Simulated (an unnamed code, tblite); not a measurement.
**The cluster P2W2: which spin state is lowest**

Aim: set other spin states of the cluster P2W2 against its singlet, on many levels of theory.

Program: unnamed code, Gaussian basis. Level of theory: as each input shows. These are calculated values, not measurements.

Levels to be run: triplet, relaxed (GFN1-xTB, GFN2-xTB, PBE0-D4/def2-TZVP, PBE-D4/def2-TZVP, r2SCAN-D4/def2-TZVP, HF/def2-TZVP, LDA/def2-TZVP, r2SCAN0-D4/def2-TZVP, B97M-V/def2-TZVP, B2PLYP/def2-TZVP, MP2/def2-TZVP, RPA/def2-TZVP); quintet, relaxed (GFN1-xTB, GFN2-xTB, PBE0-D4/def2-TZVP, PBE-D4/def2-TZVP, r2SCAN-D4/def2-TZVP, HF/def2-TZVP, LDA/def2-TZVP, r2SCAN0-D4/def2-TZVP, B97M-V/def2-TZVP, B2PLYP/def2-TZVP, MP2/def2-TZVP, RPA/def2-TZVP); broken-symmetry singlet, at the geometry of the singlet (PBE0-D4/def2-TZVP, PBE-D4/def2-TZVP, r2SCAN-D4/def2-TZVP); the singlet's energies come from earlier runs.

### 1 The relaxed structure

The geometry is that of the singlet, from an earlier relaxation (PBE-D4/def2-SVP). At that level it is the lowest of the isomers that a small search found.

4 atoms, charge 0, spin multiplicity 1.

Atoms are counted from 1 here; the program's logs count them from 0.

Bond lengths: W1–P3 2.522 Å, W1–P4 2.227 Å, W2–P3 2.227 Å, W2–P4 2.522 Å. Angles: P3–W1–P4 89.5°, P3–W2–P4 89.5°, W1–P3–W2 55.8°, W1–P4–W2 55.8°.

W takes a core potential in the def2 sets. No spin-orbit coupling is included.

### 2 Relaxing the triplet

File in.yaml:

```yaml
crystal:
  periodic: [false, false, false]
  atoms:
    - {symbol: W, position_ang: [1.159963, 0.208822, -0.512285]}
    - {symbol: W, position_ang: [-0.997644, 0.756871, -0.288824]}
    - {symbol: P, position_ang: [-0.763715, -1.390076, -0.831363]}
    - {symbol: P, position_ang: [0.601386, 0.424383, 1.632472]}
basis:
  gaussian: {orbitals: def2-SVP}
magnetization: {spin_polarized: true, initial_magnetization: 2}
hamiltonian: {xc: pbe, dispersion: d4}
scf: {omitted_lower_state_checks: [starts]}
output: {orbitals: {seedname: orbitals}}
relax: {f_tol: 0.02, max_steps: 100}
```

On the command line:

```bash
> dft run in.yaml --threads 4 --pin off --events-out ev --progress --plain --max-ram 3916MiB
```

Log, cut to the lines that bear on the results:

```text
Functional definition: PBE
  name "PBE"
  cite "Perdew, Burke & Ernzerhof, Phys. Rev. Lett. 77, 3865 (1996) doi:10.1103/PhysRevLett.77.3865"
  parent pbe
[...]
1028 factors; their error is unknown
[...]
mean field -22215.27220301 eV, -816.3961954083 hartree, gradient 1.6e-6 eV, S^2 2.018764; 0 other end points of the search recorded, 0 dependent functions left out
[...]
reference -22215.27224367 eV, -816.3961969025 hartree; 30, 28 occupied and 70, 72 virtual orbitals, 1028 factors
relax step   1: F+E_penalty+E_count = -22215.53503728 eV  Δ(F+E_penalty+E_count) = +0.000e0 eV  max|allowed force component| = 1.634e0 eV/Å  Δτ_max = 0.0000 Å  (77 SCF iters, accepted)
[...]
mean field -22215.74244041 eV, -816.4134763141 hartree, gradient 4.2e-6 eV, S^2 2.017495; 0 other end points of the search recorded, 0 dependent functions left out
[...]
reference -22215.74248091 eV, -816.4134778025 hartree; 30, 28 occupied and 70, 72 virtual orbitals, 1028 factors
Total energy: -22216.00437528 eV, -816.4231022430 hartree
Atom 0 at     1.115311     0.082651    -0.588449 Å, force    -0.004037     0.000358     0.000324 eV/Å
Atom 1 at    -0.966799     0.800903    -0.144520 Å, force     0.003921    -0.001045     0.000245 eV/Å
Atom 2 at    -0.678214    -1.401512    -0.912800 Å, force     0.000662     0.000147    -0.000399 eV/Å
Atom 3 at     0.529692     0.517958     1.645769 Å, force    -0.000547     0.000540    -0.000171 eV/Å
Dipole moment:     0.068423     0.407062    -0.337686 e Å
Checks for a lower state left out: starts
```

Run time: 22 s. Hardware: 4 threads of Arm Neoverse V1, shared host.

Step by step:

| step | energy from step 1 (eV) | largest force component (eV/Å) |
| --- | --- | --- |
| 1 | 0.0000 | 1.6343 |
| 2 | -0.4240 | 1.0480 |
| 3 | -0.4669 | 0.2198 |
| 4 | -0.4692 | 0.0516 |
| 5 | -0.4693 | 0.0040 |

Distances of close pairs at the start and the end, largest changes first:

| bond | before (Å) | after (Å) | change (Å) |
| --- | --- | --- | --- |
| W2–P4 | 2.522 | 2.350 | -0.171 |
| W1–P3 | 2.522 | 2.350 | -0.171 |
| W1–P4 | 2.227 | 2.350 | +0.124 |
| W2–P3 | 2.227 | 2.350 | +0.124 |
| W1–W2 | 2.237 | 2.247 | +0.009 |

### 3 Triplet, first pass, PBE0-D4/def2-SVP

start.molden holds the orbitals of an earlier run on this state, given as this run's starting guess.

File in.yaml:

```yaml
crystal:
  periodic: [false, false, false]
  atoms:
    - {symbol: W, position_ang: [1.115311, 0.082651, -0.588449]}
    - {symbol: W, position_ang: [-0.966799, 0.800903, -0.144520]}
    - {symbol: P, position_ang: [-0.678214, -1.401512, -0.912800]}
    - {symbol: P, position_ang: [0.529692, 0.517958, 1.645769]}
basis:
  gaussian: {orbitals: def2-SVP, initial_orbitals: start.molden}
magnetization: {spin_polarized: true, initial_magnetization: 2}
hamiltonian: {xc: pbe0, dispersion: d4}
output: {orbitals: {seedname: orbitals}}
```

The command is unchanged.

Log, cut to the lines that bear on the results:

```text
Functional definition: PBE0
  name "PBE0"
  cite "Adamo & Barone, J. Chem. Phys. 110, 6158 (1999) doi:10.1063/1.478522"
  cite "Perdew, Burke & Ernzerhof, Phys. Rev. Lett. 77, 3865 (1996) doi:10.1103/PhysRevLett.77.3865"
  parent pbe
[...]
950 factors; integrals over basis functions are off by at most 6.7e-4 eV
[...]
mean field -22213.29333107 eV, -816.3234732058 hartree, gradient 4.2e-6 eV, S^2 2.065851; 8 other end points of the search recorded, 0 dependent functions left out
reference -22213.29336179 eV, -816.3234743346 hartree; 30, 28 occupied and 70, 72 virtual orbitals, 950 factors
Total energy: -22213.51608474 eV, -816.3316592521 hartree
```

It took 15 s on 4 threads of Arm Neoverse V1, shared host.

HOMO -4.59 eV, LUMO -2.86 eV (over both spins); ⟨S²⟩ 2.066 (pure: 2.00).

### 4 Triplet, GFN1-xTB

Tight binding, by tblite at 300 K electronic temperature and without a spin-polarisation term:

```python
tblite.interface.Calculator('GFN1-xTB', numbers, positions, charge=0, uhf=2).singlepoint()
```

Energy -257.6849 eV.

### 5 Triplet, GFN2-xTB

Tight binding, by tblite at 300 K electronic temperature and without a spin-polarisation term:

```python
tblite.interface.Calculator('GFN2-xTB', numbers, positions, charge=0, uhf=2).singlepoint()
```

Energy -268.2045 eV.

### 6 Triplet, PBE0-D4/def2-TZVP

Edit in.yaml of step 3 so:

```diff
@@ -8,5 +8,6 @@
 basis:
-  gaussian: {orbitals: def2-SVP, initial_orbitals: start.molden}
+  gaussian: {orbitals: def2-TZVP, initial_orbitals: start.molden}
 magnetization: {spin_polarized: true, initial_magnetization: 2}
 hamiltonian: {xc: pbe0, dispersion: d4}
+scf: {omitted_lower_state_checks: [starts]}
 output: {orbitals: {seedname: orbitals}}
```

The command is unchanged.

Log, cut to the lines that bear on the results:

```text
Functional definition: PBE0
  name "PBE0"
  cite "Adamo & Barone, J. Chem. Phys. 110, 6158 (1999) doi:10.1063/1.478522"
  cite "Perdew, Burke & Ernzerhof, Phys. Rev. Lett. 77, 3865 (1996) doi:10.1103/PhysRevLett.77.3865"
  parent pbe
[...]
1364 factors; their error is unknown
[...]
mean field -22220.33525570 eV, -816.5822591627 hartree, gradient 2.9e-6 eV, S^2 2.077731; 0 other end points of the search recorded, 0 dependent functions left out
reference -22220.33528184 eV, -816.5822601235 hartree; 30, 28 occupied and 124, 126 virtual orbitals, 1364 factors
Total energy: -22220.55800480 eV, -816.5904450411 hartree
Checks for a lower state left out: starts
```

It took 15 s on 4 threads of Arm Neoverse V1, shared host; peak memory 0.81 GiB.

Report: HOMO -4.57 eV, LUMO -2.89 eV (over both spins); ⟨S²⟩ 2.078 (pure: 2.00).

### 7 Triplet, PBE-D4/def2-TZVP

Edit in.yaml of step 6 so:

```diff
@@ -10,3 +10,3 @@
 magnetization: {spin_polarized: true, initial_magnetization: 2}
-hamiltonian: {xc: pbe0, dispersion: d4}
+hamiltonian: {xc: pbe, dispersion: d4}
 scf: {omitted_lower_state_checks: [starts]}
```

Launched as before.

Log, cut to the lines that bear on the results:

```text
Functional definition: PBE
  name "PBE"
  cite "Perdew, Burke & Ernzerhof, Phys. Rev. Lett. 77, 3865 (1996) doi:10.1103/PhysRevLett.77.3865"
  parent pbe
[...]
1188 factors; their error is unknown
[...]
mean field -22222.73654883 eV, -816.6705050578 hartree, gradient 1.3e-5 eV, S^2 2.020940; 0 other end points of the search recorded, 0 dependent functions left out
reference -22222.73658374 eV, -816.6705063405 hartree; 30, 28 occupied and 124, 126 virtual orbitals, 1188 factors
Total energy: -22222.99847809 eV, -816.6801307803 hartree
Checks for a lower state left out: starts
```

Run time: 4.4 s. Hardware: 4 threads of Arm Neoverse V1, shared host.

From the report: HOMO -3.85 eV, LUMO -3.47 eV (over both spins); ⟨S²⟩ 2.021 (pure: 2.00).

### 8 Triplet, r2SCAN-D4/def2-TZVP

Edit in.yaml of step 7 so:

```diff
@@ -10,3 +10,3 @@
 magnetization: {spin_polarized: true, initial_magnetization: 2}
-hamiltonian: {xc: pbe, dispersion: d4}
+hamiltonian: {xc: r2scan, dispersion: d4}
 scf: {omitted_lower_state_checks: [starts]}
```

The command is unchanged.

Log, cut to the lines that bear on the results:

```text
Functional definition: r2SCAN
  name "r2SCAN"
  cite "Furness, Kaplan, Ning, Perdew & Sun, J. Phys. Chem. Lett. 11, 8208 (2020) doi:10.1021/acs.jpclett.0c02405"
  cite "Furness, Kaplan, Ning, Perdew & Sun, J. Phys. Chem. Lett. 11, 9248 (2020) doi:10.1021/acs.jpclett.0c03077"
  parent r2scan
[...]
1188 factors; their error is unknown
[...]
mean field -22228.82421270 eV, -816.8942225784 hartree, gradient 8.9e-6 eV, S^2 2.075261; 0 other end points of the search recorded, 0 dependent functions left out
reference -22228.82422801 eV, -816.8942231413 hartree; 30, 28 occupied and 124, 126 virtual orbitals, 1188 factors
Total energy: -22228.86959189 eV, -816.8958902330 hartree
Checks for a lower state left out: starts
```

Run time: 32 s. Hardware: 4 threads of Arm Neoverse V1, shared host.

HOMO -3.99 eV, LUMO -3.56 eV (over both spins); ⟨S²⟩ 2.075 (pure: 2.00).

### 9 Triplet, HF/def2-TZVP

Edit in.yaml of step 8 so:

```diff
@@ -10,3 +10,3 @@
 magnetization: {spin_polarized: true, initial_magnetization: 2}
-hamiltonian: {xc: r2scan, dispersion: d4}
+hamiltonian: {xc: hf}
 scf: {omitted_lower_state_checks: [starts]}
```

The command is unchanged.

Log, cut to the lines that bear on the results:

```text
Functional definition: HF
  name "HF"
  cite "Fock, Z. Phys. 61, 126 (1930) doi:10.1007/BF01340294"
  parent pbe
[...]
1698 factors; their error is unknown
[...]
mean field -22154.43953416 eV, -814.1606360619 hartree, gradient 5.7e-6 eV, S^2 3.858051; 0 other end points of the search recorded, 0 dependent functions left out
reference -22154.43953416 eV, -814.1606360619 hartree; 30, 28 occupied and 124, 126 virtual orbitals, 1698 factors
Total energy: -22154.43953416 eV, -814.1606360619 hartree
Checks for a lower state left out: starts
```

Run time: 11 s. Hardware: 4 threads of Arm Neoverse V1, shared host; peak memory 0.75 GiB.

From the report: HOMO -6.41 eV, LUMO 0.13 eV (over both spins); ⟨S²⟩ 3.858 (pure: 2.00). Doubts: spin contamination.

### 10 Triplet, LDA/def2-TZVP

Edit in.yaml of step 9 so:

```diff
@@ -10,3 +10,3 @@
 magnetization: {spin_polarized: true, initial_magnetization: 2}
-hamiltonian: {xc: hf}
+hamiltonian: {xc: lda}
 scf: {omitted_lower_state_checks: [starts]}
```

Launched as before.

Log, cut to the lines that bear on the results:

```text
Functional definition: SPW92
  name "SPW92"
  cite "Dirac, Proc. Camb. Phil. Soc. 26, 376 (1930) doi:10.1017/S0305004100016108"
  cite "Slater, Phys. Rev. 81, 385 (1951) doi:10.1103/PhysRev.81.385"
  cite "Perdew & Wang, Phys. Rev. B 45, 13244 (1992) doi:10.1103/PhysRevB.45.13244"
[...]
1188 factors; their error is unknown
[...]
mean field -22155.20245536 eV, -814.1886728989 hartree, gradient 8.3e-6 eV, S^2 2.007317; 0 other end points of the search recorded, 0 dependent functions left out
reference -22155.20248781 eV, -814.1886740914 hartree; 30, 28 occupied and 124, 126 virtual orbitals, 1188 factors
Total energy: -22155.20248781 eV, -814.1886740914 hartree
Checks for a lower state left out: starts
```

It took 2.2 s on 4 threads of Arm Neoverse V1, shared host.

From the report: HOMO -3.98 eV, LUMO -3.62 eV (over both spins); ⟨S²⟩ 2.007 (pure: 2.00).

### 11 Triplet, r2SCAN0-D4/def2-TZVP

Edit in.yaml of step 10 so:

```diff
@@ -10,3 +10,3 @@
 magnetization: {spin_polarized: true, initial_magnetization: 2}
-hamiltonian: {xc: lda}
+hamiltonian: {xc: {name: r2SCAN0}, dispersion: d4}
 scf: {omitted_lower_state_checks: [starts]}
```

The command is unchanged.

Log, cut to the lines that bear on the results:

```text
Functional definition: r2SCAN0
  name "r2SCAN0"
  cite "Bursch, Neugebauer, Ehlert & Grimme, J. Chem. Phys. 156, 134105 (2022) doi:10.1063/5.0086040"
  cite "Furness, Kaplan, Ning, Perdew & Sun, J. Phys. Chem. Lett. 11, 8208 (2020) doi:10.1021/acs.jpclett.0c02405"
  cite "Furness, Kaplan, Ning, Perdew & Sun, J. Phys. Chem. Lett. 11, 9248 (2020) doi:10.1021/acs.jpclett.0c03077"
  parent r2scan
[...]
1364 factors; their error is unknown
[...]
mean field -22224.62415288 eV, -816.7398732272 hartree, gradient 5.3e-6 eV, S^2 2.193639; 1 other end points of the search recorded, 0 dependent functions left out
reference -22224.62416496 eV, -816.7398736711 hartree; 30, 28 occupied and 124, 126 virtual orbitals, 1364 factors
Total energy: -22224.68629911 eV, -816.7421570587 hartree
Checks for a lower state left out: starts
```

Wall time 61 s (4 threads of Arm Neoverse V1, shared host); peak memory 0.87 GiB.

From the report: HOMO -4.74 eV, LUMO -2.91 eV (over both spins); ⟨S²⟩ 2.194 (pure: 2.00); the next solution that the search met lies 0.006 eV higher. Doubts: spin contamination.

### 12 Triplet, B97M-V/def2-TZVP

Edit in.yaml of step 11 so:

```diff
@@ -10,3 +10,3 @@
 magnetization: {spin_polarized: true, initial_magnetization: 2}
-hamiltonian: {xc: {name: r2SCAN0}, dispersion: d4}
+hamiltonian: {xc: {name: B97M-V}}
 scf: {omitted_lower_state_checks: [starts]}
```

The command is unchanged.

Log, cut to the lines that bear on the results:

```text
Functional definition: B97M-V
  name "B97M-V"
  cite "Mardirossian & Head-Gordon, J. Chem. Phys. 142, 074111 (2015) doi:10.1063/1.4907719"
  cite "Becke, J. Chem. Phys. 107, 8554 (1997) doi:10.1063/1.475007"
  cite "Vydrov & Van Voorhis, J. Chem. Phys. 133, 244103 (2010) doi:10.1063/1.3521275"
  # Of w^i u^j: cxij and so on, Table III.
[...]
  gx(w, u) = cx00 + cx01*u + cx02*u^2 + (cx10 + cx11*u)*w
[...]
      + integral(e_c_pw_mod_opposite_spin*gos(b97_w_opposite, b97_u_opposite)) + vv10(b, c)
[...]
1188 factors; their error is unknown
[...]
mean field -22222.94065557 eV, -816.6780058421 hartree, gradient 5.9e-6 eV, S^2 2.034863; 0 other end points of the search recorded, 0 dependent functions left out
reference -22222.94070714 eV, -816.6780077371 hartree; 30, 28 occupied and 124, 126 virtual orbitals, 1188 factors
Total energy: -22222.94070714 eV, -816.6780077371 hartree
Checks for a lower state left out: starts
```

It took 28 s on 4 threads of Arm Neoverse V1, shared host; peak memory 0.55 GiB.

HOMO -3.86 eV, LUMO -3.50 eV (over both spins); ⟨S²⟩ 2.035 (pure: 2.00).

### 13 Triplet, B2PLYP/def2-TZVP

Edit in.yaml of step 12 so:

```diff
@@ -10,4 +10,3 @@
 magnetization: {spin_polarized: true, initial_magnetization: 2}
-hamiltonian: {xc: {name: B97M-V}}
+hamiltonian: {xc: {name: B2PLYP}}
 scf: {omitted_lower_state_checks: [starts]}
-output: {orbitals: {seedname: orbitals}}
```

The command is unchanged.

Log, cut to the lines that bear on the results:

```text
Functional definition: B2PLYP
  name "B2PLYP"
  cite "Grimme, J. Chem. Phys. 124, 034108 (2006) doi:10.1063/1.2148954"
  cite "Becke, Phys. Rev. A 38, 3098 (1988) doi:10.1103/PhysRevA.38.3098"
  cite "Lee, Yang & Parr, Phys. Rev. B 37, 785 (1988) doi:10.1103/PhysRevB.37.785"
[...]
1170 factors; integrals over basis functions are off by at most 5.1e-4 eV
[...]
mean field -22202.89511888 eV, -815.9413459561 hartree, gradient 2.5e-6 eV, S^2 2.282995; 1 other end points of the search recorded, 0 dependent functions left out
10 core orbitals not correlated: weight in the atoms' cores, before any rotation towards them, 1.000 or more for the frozen orbitals, at most 0.000 for the correlated occupied ones
reference -22202.89524892 eV, -815.9413507348 hartree; 20, 18 occupied and 124, 126 virtual orbitals, 1170 factors
second order -43.50458614 eV of doubles, -0.00000000 eV of singles
Total energy: -22214.64148718 eV, -816.3730170289 hartree
Checks for a lower state left out: starts
```

Wall time 28 s (4 threads of Arm Neoverse V1, shared host); peak memory 0.58 GiB.

Report: ⟨S²⟩ 2.283 (pure: 2.00); the next solution that the search met lies 0.088 eV higher. Doubts: spin contamination.

(Part 1 of 3 ends here.)
